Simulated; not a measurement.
# AlNH (quartet): correlated methods under varied settings at distance Al1–H3 = 2.534 Å

Aim: run AlNH (quartet) at one geometry under a spread of methods and options, and see what each costs and gives.

The runs use an electronic-structure code, Gaussian basis; the settings change from run to run.

13 further runs of the same task are left out: 10 that didn't finish, 3 set aside as unsound or not needed.

### Step 1. The system

The geometry derives from a PBE0/def2-TZVP stationary point (not a proven minimum). One bond is set to the value named and the two fragments are kept rigid.

3 atoms, charge 0, spin multiplicity 4.

Atoms are counted from 1 here; the program's logs count them from 0.

Bond lengths: Al1–N2 1.919 Å.

### Step 2. BCCD(T)/cc-pVDZ

in.yaml

```yaml
crystal:
  periodic: [false, false, false]
  atoms:
    - {symbol: Al, position_ang: [0.000000, -0.124047, 0.606754]}
    - {symbol: N, position_ang: [0.000000, 0.088141, -1.300414]}
    - {symbol: H, position_ang: [0.000000, 2.095786, 1.828841]}
basis:
  gaussian: {orbitals: cc-pVDZ}
magnetization: {spin_polarized: false, initial_magnetization: 3}
hamiltonian: {xc: {name: PBE0}}
correlation: {method: bccd_t, electrons: valence}
scf: {lower_state_search: full}
output: {forces: true}
```

Launch:

```console
dft run in.yaml --threads 1 --pin off --events-out ev --progress --plain --max-ram 2393MiB
```

Log, shortened:

```text
Functional definition: PBE0
  name "PBE0"
  cite "Adamo & Barone, J. Chem. Phys. 110, 6158 (1999) doi:10.1063/1.478522"
  cite "Perdew, Burke & Ernzerhof, Phys. Rev. Lett. 77, 3865 (1996) doi:10.1103/PhysRevLett.77.3865"
  parent pbe
[...]
360 factors; integrals over basis functions are off by at most 8.2e-4 eV
[...]
mean field -8091.94696789 eV, -297.3735661514 hartree, gradient 2.7e-6 eV, S^2 3.750000; 14 other end points of the search recorded, 0 dependent functions left out
[...]
6 core orbitals not correlated: weight in the atoms' cores, before any rotation towards them, 1.000 or more for the frozen orbitals, at most 0.000 for the correlated occupied ones
reference -8075.27015409 eV, -296.7607045481 hartree; 6, 3 occupied and 25, 28 virtual orbitals, 360 factors
second order -4.41052693 eV of doubles, -0.46375632 eV of singles
cycle   1  -5.35523966 eV  change   -4.7e-1 eV  update   9.3e-2
[...]
cycle  26  -5.64198682 eV  change   -9.4e-8 eV  update   2.7e-7
perturbative correction -0.14375171 eV, -0.0052827779 hartree
[...]
Total energy: -8081.05589262 eV, -296.9733265173 hartree
Atom 0 at     0.000000    -0.124047     0.606754 Å, force     0.000000     0.961881     1.155307 eV/Å
Atom 1 at     0.000000     0.088141    -1.300414 Å, force     0.000000     0.082283    -0.563646 eV/Å
Atom 2 at     0.000000     2.095786     1.828841 Å, force     0.000000    -1.044164    -0.591660 eV/Å
Dipole moment:    -0.000000    -0.354437     0.135644 e Å
```

Wall time 7 s (1 thread of Intel Xeon 6975P-C, shared host).

From the report: correlation -5.7857 eV; largest double amplitude 0.09.

### Step 3. CCSDT on UHF/6-31G*

in.yaml

```yaml
crystal:
  periodic: [false, false, false]
  atoms:
    - {symbol: Al, position_ang: [0.000000, -0.124047, 0.606754]}
    - {symbol: N, position_ang: [0.000000, 0.088141, -1.300414]}
    - {symbol: H, position_ang: [0.000000, 2.095786, 1.828841]}
basis:
  gaussian: {orbitals: "6-31G*"}
magnetization: {spin_polarized: true, initial_magnetization: 3}
correlation: {method: ccsdt, electrons: outside_noble_gas}
output: {forces: true}
```

Launched as before.

Log, shortened:

```text
Functional definition: HF
  name "HF"
  cite "Fock, Z. Phys. 61, 126 (1930) doi:10.1007/BF01340294"
  parent pbe
[...]
599 factors; integrals over basis functions are off by at most 1.0e-7 eV
[...]
mean field -8075.85116944 eV, -296.7820564684 hartree, gradient 3.0e-6 eV, S^2 3.967809; 13 other end points of the search recorded, 0 dependent functions left out
determinant -8075.85116944 eV, -296.7820564684 hartree, with singles and doubles -8080.37722860 eV, -296.9483860745 hartree
determinant -8074.98967186 eV, -296.7503970163 hartree, with singles and doubles -8079.81211084 eV, -296.9276183799 hartree
determinant -8074.91998883 eV, -296.7478362121 hartree, with singles and doubles -8079.80718234 eV, -296.9274372610 hartree
6 core orbitals not correlated: weight in the atoms' cores, before any rotation towards them, 1.000 or more for the frozen orbitals, at most 0.000 for the correlated occupied ones
reference -8075.85116944 eV, -296.7820564684 hartree; 6, 3 occupied and 24, 27 virtual orbitals, 599 factors
second order -3.59687903 eV of doubles, -0.00000000 eV of singles
cycle   1  -4.11833925 eV  change   -5.2e-1 eV  update   8.1e-2
[...]
cycle  34  -4.69246107 eV  change   -2.0e-7 eV  update   3.3e-7
[...]
Total energy: -8080.54363051 eV, -296.9545012321 hartree
Atom 0 at     0.000000    -0.124047     0.606754 Å, force    -0.000000     0.810804     0.722007 eV/Å
Atom 1 at     0.000000     0.088141    -1.300414 Å, force    -0.000000     0.037698    -0.246006 eV/Å
Atom 2 at     0.000000     2.095786     1.828841 Å, force     0.000000    -0.848502    -0.476001 eV/Å
Dipole moment:     0.000000    -0.295954     0.209136 e Å
```

Wall time 32 s (1 thread of Intel Xeon 6975P-C, shared host); peak memory 0.4 GiB.

From the report: ⟨S²⟩ of the determinant 3.968 (pure quartet: 3.75); correlation -4.6925 eV; T1 0.047; largest double amplitude 0.12.

### Step 4. CCSDT/6-31G

in.yaml

```yaml
crystal:
  periodic: [false, false, false]
  atoms:
    - {symbol: Al, position_ang: [0.000000, -0.124047, 0.606754]}
    - {symbol: N, position_ang: [0.000000, 0.088141, -1.300414]}
    - {symbol: H, position_ang: [0.000000, 2.095786, 1.828841]}
basis:
  gaussian: {orbitals: 6-31G}
magnetization: {spin_polarized: false, initial_magnetization: 3}
hamiltonian: {xc: {name: B3LYP}}
correlation: {method: ccsdt, electrons: all, diis_vectors: 4}
output: {forces: true}
```

Same command.

Log, shortened:

```text
Functional definition: B3LYP
  name "B3LYP"
  cite "Stephens, Devlin, Chabalowski & Frisch, J. Phys. Chem. 98, 11623 (1994) doi:10.1021/j100096a001"
  cite "Becke, Phys. Rev. A 38, 3098 (1988) doi:10.1103/PhysRevA.38.3098"
  cite "Lee, Yang & Parr, Phys. Rev. B 37, 785 (1988) doi:10.1103/PhysRevB.37.785"
  cite "Vosko, Wilk & Nusair, Can. J. Phys. 58, 1200 (1980) doi:10.1139/p80-159"
[...]
509 factors; integrals over basis functions are off by at most 1.1e-7 eV
[...]
mean field -8096.47200462 eV, -297.5398581841 hartree, gradient 6.3e-6 eV, S^2 3.750000; 6 other end points of the search recorded, 0 dependent functions left out
[...]
reference -8073.99708638 eV, -296.7139201726 hartree; 12, 9 occupied and 12, 15 virtual orbitals, 509 factors
second order -2.91041304 eV of doubles, -0.56549754 eV of singles
cycle   1  -3.66424747 eV  change   -1.8e-1 eV  update   1.1e-1
[...]
cycle  58  -4.14603546 eV  change   -1.0e-7 eV  update   2.3e-7
[...]
Total energy: -8078.14312183 eV, -296.8662841653 hartree
Atom 0 at     0.000000    -0.124047     0.606754 Å, force    -0.000000     0.624963     1.889762 eV/Å
Atom 1 at     0.000000     0.088141    -1.300414 Å, force     0.000000     0.208649    -1.383851 eV/Å
Atom 2 at     0.000000     2.095786     1.828841 Å, force    -0.000000    -0.833612    -0.505911 eV/Å
Dipole moment:     0.000000    -0.376473     0.265426 e Å
```

Wall time 57 s (1 thread of Intel Xeon 6975P-C, shared host); peak memory 0.7 GiB.

From the report: correlation -4.1460 eV; T1 0.038; largest double amplitude 0.11. The orbitals are Kohn-Sham ones, so correlation energy and T1 don't compare with those on Hartree-Fock orbitals.

### Step 5. BCCD(T) on UHF/6-31G

in.yaml

```yaml
crystal:
  periodic: [false, false, false]
  atoms:
    - {symbol: Al, position_ang: [0.000000, -0.124047, 0.606754]}
    - {symbol: N, position_ang: [0.000000, 0.088141, -1.300414]}
    - {symbol: H, position_ang: [0.000000, 2.095786, 1.828841]}
basis:
  gaussian: {orbitals: 6-31G}
magnetization: {spin_polarized: true, initial_magnetization: 3}
correlation: {method: bccd_t, electrons: outside_noble_gas}
scf: {lower_state_search: full}
```

The command is unchanged.

Log, shortened:

```text
Functional definition: HF
  name "HF"
  cite "Fock, Z. Phys. 61, 126 (1930) doi:10.1007/BF01340294"
  parent pbe
[...]
302 factors; integrals over basis functions are off by at most 1.7e-4 eV
[...]
mean field -8075.11907251 eV, -296.7551524023 hartree, gradient 1.9e-6 eV, S^2 3.964157; 19 other end points of the search recorded, 0 dependent functions left out
determinant -8075.11907251 eV, -296.7551524023 hartree, with singles and doubles -8077.90472122 eV, -296.8575231044 hartree
determinant -8074.41249181 eV, -296.7291860405 hartree, with singles and doubles -8077.49680519 eV, -296.8425324667 hartree
determinant -8074.34678840 eV, -296.7267714850 hartree, with singles and doubles -8077.47243889 eV, -296.8416370217 hartree
determinant -8071.96105939 eV, -296.6390975609 hartree, with singles and doubles -8075.09793061 eV, -296.7543754518 hartree
determinant -8075.11907251 eV, -296.7551524023 hartree, with singles and doubles -8077.93262784 eV, -296.8585486537 hartree
determinant -8074.41249181 eV, -296.7291860405 hartree, with singles and doubles -8077.51134609 eV, -296.8430668349 hartree
determinant -8074.34678840 eV, -296.7267714850 hartree, with singles and doubles -8077.44531299 eV, -296.8406401634 hartree
6 core orbitals not correlated: weight in the atoms' cores, before any rotation towards them, 1.000 or more for the frozen orbitals, at most 0.000 for the correlated occupied ones
reference -8075.11907251 eV, -296.7551524023 hartree; 6, 3 occupied and 12, 15 virtual orbitals, 302 factors
second order -2.06024453 eV of doubles, -0.00000000 eV of singles
cycle   1  -2.80866972 eV  change    4.9e-3 eV  update   2.1e-2
[...]
cycle  19  -2.78808329 eV  change    6.2e-6 eV  update   3.2e-6
perturbative correction -0.09218335 eV, -0.0033876755 hartree
Total energy: -8077.99933914 eV, -296.8610002488 hartree
```

Run time: 1.9 s. Hardware: 1 thread of Intel Xeon 6975P-C, shared host.

From the report: ⟨S²⟩ of the determinant 3.964 (pure quartet: 3.75); correlation -2.8803 eV; largest double amplitude 0.11.

### Step 6. BCCD(T) on ROHF/6-31++G**

in.yaml, as its differences from that of step 5:

```diff
@@ -7,5 +7,6 @@
 basis:
-  gaussian: {orbitals: 6-31G}
-magnetization: {spin_polarized: true, initial_magnetization: 3}
+  gaussian: {orbitals: "6-31++G**"}
+magnetization: {spin_polarized: false, initial_magnetization: 3}
 correlation: {method: bccd_t, electrons: outside_noble_gas}
+accuracy: high
 scf: {lower_state_search: full}
```

Same command.

Log, shortened:

```text
Functional definition: HF
  name "HF"
  cite "Fock, Z. Phys. 61, 126 (1930) doi:10.1007/BF01340294"
  parent pbe
[...]
853 factors; integrals over basis functions are off by at most 3.9e-9 eV
[...]
mean field -8075.47965970 eV, -296.7684037373 hartree, gradient 2.7e-8 eV, S^2 3.750000; 22 other end points of the search recorded, 0 dependent functions left out
[...]
determinant -8075.47965970 eV, -296.7684037373 hartree, with singles and doubles -8080.54937844 eV, -296.9547124644 hartree
determinant -8074.77589439 eV, -296.7425408390 hartree, with singles and doubles -8080.04547050 eV, -296.9361941892 hartree
determinant -8074.77346811 eV, -296.7424516751 hartree, with singles and doubles -8080.05984801 eV, -296.9367225532 hartree
determinant -8072.02728709 eV, -296.6415313839 hartree, with singles and doubles -8078.21755790 eV, -296.8690196401 hartree
determinant -8070.34372516 eV, -296.5796616241 hartree, with singles and doubles -8076.22613778 eV, -296.7958363006 hartree
determinant -8075.47965970 eV, -296.7684037373 hartree, with singles and doubles -8080.62852667 eV, -296.9576211084 hartree
determinant -8074.77589439 eV, -296.7425408390 hartree, with singles and doubles -8080.07511179 eV, -296.9372834866 hartree
determinant -8074.77346811 eV, -296.7424516751 hartree, with singles and doubles -8080.04797852 eV, -296.9362863574 hartree
[...]
6 core orbitals not correlated: weight in the atoms' cores, before any rotation towards them, 1.000 or more for the frozen orbitals, at most 0.000 for the correlated occupied ones
reference -8075.47965970 eV, -296.7684037373 hartree; 6, 3 occupied and 36, 39 virtual orbitals, 853 factors
second order -3.96014506 eV of doubles, -0.13993041 eV of singles
cycle   1  -5.20363838 eV  change   -5.5e-2 eV  update   5.3e-2
[...]
cycle  44  -5.13524785 eV  change  -1.1e-10 eV  update  8.3e-10
perturbative correction -0.14659614 eV, -0.0053873086 hartree
Total energy: -8080.76150368 eV, -296.9625079235 hartree
```

It took 11 s on 1 thread of Intel Xeon 6975P-C, shared host.

From the report: correlation -5.2818 eV; largest double amplitude 0.05.

### Step 7. The runs in one table

Where basis and cores are those of an earlier FCI/6-31G run (-8078.0392 eV), and the state is the same kind, the miss against it is given.

```csv
level,correlated,functions,energy (eV),from FCI (meV),time
BCCD(T)/cc-pVDZ (on PBE0 orbitals),valence,37,-8081.0559,,7 s
CCSDT on UHF/6-31G*,outside noble gas,36,-8080.5436,,32 s
CCSDT/6-31G (on B3LYP orbitals),all,24,-8078.1431,,57 s
BCCD(T) on UHF/6-31G,outside noble gas,24,-8077.9993,39.9,1.9 s
BCCD(T) on ROHF/6-31++G**,outside noble gas,48,-8080.7615,,11 s
```

### Step 8. Summary of results

```
quantity                                  value
    runs                                      5
quickest            BCCD(T) on UHF/6-31G, 1.9 s
 slowest  CCSDT/6-31G (on B3LYP orbitals), 57 s
```

Total energies in different bases, with other cores or another treatment of relativity can't be set against each other. CCSDT/6-31G (on B3LYP orbitals) took 30 times as long as BCCD(T) on UHF/6-31G; the jobs differ in more than the method.
